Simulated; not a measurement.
Results of HSE06 (plane waves, PAW) for cubic perovskite KTaO3.

Run with plane-wave cutoff 460 eV, 6×6×6 k mesh, Fermi–Dirac smearing 0.01 eV, scalar-relativistic PAW data made under PBE.

The cell is scaled about its equilibrium volume:

```tsv
V (Å³/atom)	P (GPa)	direct gap at Γ (eV)	smallest gap on the k mesh (eV)
12.022	12.45	4.355	3.730
12.338	5.93	4.299	3.659
12.776	-1.76	4.214	3.562
12.971	-4.75	4.173	3.518
13.287	-9.11	4.106	3.447
```

The fundamental gap (3.59 eV at the equilibrium volume, on the SCF mesh) lies elsewhere than Γ–Γ.

Measured, for comparison: band gap 3.64 eV (temperature not stated, no zero-point or thermal correction, indirect; as tabulated in Himmetoglu and Janotti (2016), arXiv:1601.06205).

Note: the relaxation could not lower the start's symmetry, so the cell can be a saddle point above a distorted one.

Spin–orbit coupling is not included.

The program is a first-principles code.
